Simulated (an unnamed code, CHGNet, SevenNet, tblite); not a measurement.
Rutile TiO₂, cohesive energy

Reference value: 6.67 eV/atom (measured, source: including zero-point vibrations (Debye, 530 K); free atoms averaged over J; as tabulated in Rościszewski et al. (1998), arXiv:cond-mat/9804139).

```json
[
 {"level (code)": "GFN1-xTB (tblite)", "value (eV/atom)": "8.82", "cell (Å³/atom)": "9.34", "error (eV/atom)": "+2.15"},
 {"level (code)": "CHGNet 0.3.0", "value (eV/atom)": "6.58", "cell (Å³/atom)": "10.69", "error (eV/atom)": "-0.09"},
 {"level (code)": "CHGNet-r²SCAN", "value (eV/atom)": "6.51", "cell (Å³/atom)": "10.43", "error (eV/atom)": "-0.16"},
 {"level (code)": "SevenNet-l3i5", "value (eV/atom)": "6.58", "cell (Å³/atom)": "10.70", "error (eV/atom)": "-0.09"},
 {"level (code)": "LDA (unnamed code)", "value (eV/atom)": "8.09", "cell (Å³/atom)": "10.06", "error (eV/atom)": "+1.42"},
 {"level (code)": "PBE (unnamed code)", "value (eV/atom)": "6.86", "cell (Å³/atom)": "10.65", "error (eV/atom)": "+0.19"},
 {"level (code)": "PBEsol (unnamed code)", "value (eV/atom)": "7.32", "cell (Å³/atom)": "10.33", "error (eV/atom)": "+0.65"},
 {"level (code)": "r²SCAN (unnamed code)", "value (eV/atom)": "6.77", "cell (Å³/atom)": "10.40", "error (eV/atom)": "+0.10"},
 {"level (code)": "HSE06 (unnamed code)", "value (eV/atom)": "6.41", "cell (Å³/atom)": "10.30", "error (eV/atom)": "-0.26"},
 {"level (code)": "PBE0 (unnamed code)", "value (eV/atom)": "6.41", "cell (Å³/atom)": "10.29", "error (eV/atom)": "-0.26"},
 {"level (code)": "Hartree–Fock (unnamed code)", "value (eV/atom)": "4.11", "cell (Å³/atom)": "10.30", "error (eV/atom)": "-2.56"}
]
```

Leaving aside GFN1-xTB (doubt noted below), CHGNet 0.3.0 (doubt noted below), CHGNet-r²SCAN (doubt noted below), SevenNet-l3i5 (doubt noted below), HSE06 (doubt noted below), PBE0 (doubt noted below), Hartree–Fock (doubt noted below): Of the ranked levels r²SCAN (+0.10 eV/atom) comes nearest. Farthest off among them: LDA (+1.42 eV/atom). Within 0.5 eV/atom: PBE, r²SCAN. All 4 levels lie above the reference.

Free atoms are spin-polarised, in the lowest state found; at levels without +SOC their spin–orbit coupling is left out. For Ti under PBE, PBEsol and r²SCAN that state has four unpaired electrons (3d³4s¹), where the real atom's ground state has two (3d²4s²); under LDA it has fractional occupations and a moment of about 3.3 μB.  GFN1-xTB: the free atoms are run in the same model without spin. GFN1-xTB: the method was fitted mainly to molecules. GFN1-xTB: the run uses a supercell at the zone centre in place of a k mesh. CHGNet 0.3.0, CHGNet-r²SCAN, SevenNet-l3i5: free atoms can lie outside what these potentials were trained on. CHGNet 0.3.0: the energies of CHGNet 0.3.0 can hold anion corrections fitted to measured formation enthalpies. HSE06, PBE0, Hartree–Fock: the free atom's electronic state is in doubt. Each level is taken at its own relaxed cell. Cutoffs and k meshes differ between the levels. The unnamed code's density-functional and Hartree–Fock values are scalar-relativistic unless marked +SOC, with PAW data made under PBE.

Machine-learned potentials (CHGNet 0.3.0, CHGNet-r²SCAN, SevenNet-l3i5) are trained on DFT data: a solid inside that data is no test of them.

Differences are worked out from the printed values.

The unnamed code is a program for electronic structure.
